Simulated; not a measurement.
## Data sheet: CdCl2 (DFT)

CdCl₂:
```
CdCl2
1.0
    1.93011     1.11435     6.07661
   -1.93011     1.11435     6.07661
    0.00000    -2.22870     6.07661
Cd Cl
1 2
Direct
  0.00000   0.00000   0.00000
  0.25487   0.25487   0.25487
  0.74513   0.74513   0.74513
```

Space group R-3m (No. 166); conventional cell a = 3.8602 Å, b = 3.8602 Å, c = 18.2298 Å, α = 90.00°, β = 90.00°, γ = 120.00°.

Method: plane-wave PAW r²SCAN. The cell and atoms are relaxed at this level. Other levels are named where they apply.

**Cell and energy**

| Quantity | Result |
|---|---|
| Volume per atom | 26.14 Å³ |
| Density | 3.88 g/cm³ |
| Formation energy from the elements (no fitted shifts) | -1.31 eV/atom |

**Electronic structure**

| Item | Result |
|---|---|
| Band gap | 4.22 eV (indirect) |
| Valence-band maximum | at F |
| Conduction-band minimum | at Γ |
| Smallest direct gap on the standard path | 4.34 eV |
| Electron effective mass | 0.38, 0.38, 0.47 mₑ (principal values) |
| Hole effective mass | 0.69, 3.1, 12 mₑ (principal values) |

**Mechanics**

| Property | Value |
|---|---|
| Elastic constants (relaxed ions, GPa) | C11 = 53.8, C12 = 19.7, C13 = 5.6, C14 = -0.9, C33 = 11.0, C44 = 3.4 |
| Mechanical stability | stable (all eigenvalues of C positive) |
| Hill bulk and shear moduli | 15.1 and 8.1 GPa |
| Young's modulus | 20.7 GPa |
| Poisson's ratio | 0.27 |
| Debye temperature from the elastic constants | 162 K |

Measured values beside these (the calculation is for a static lattice, so differences also hold thermal and zero-point effects unless the basis says static lattice):

| quantity | measured | r²SCAN | basis and source |
|---|---|---|---|
| gap (eV) | 5.70 | 4.22 (no spin–orbit coupling) | compiled measured gap; kind and temperature not stated; temperature not stated; as given in Manish Kothakonda, Aaron D. Kaplan, Eric B. Isaacs et al., ACS Materials Au (2022), arXiv:2208.02841 |

A made-up cell: these elements were put on the sites of a structure type; the Crystallography Open Database files this formula in space group No. 166, but the cells were not matched. Whether it is the stable phase at ambient conditions was not checked. The cell was relaxed with r²SCAN under the symmetry of its start; whether a distortion lowers the energy is not shown. A crystal of weakly bound layers computed without a dispersion correction: the cell and the soft elastic constants depend strongly on that. The references are the lowest solids computed at this level, not always the standard phases (solids in place of the gases). Spin–orbit coupling is left out wherever it is not named.

Potentials: the later of the program's two PAW sets.
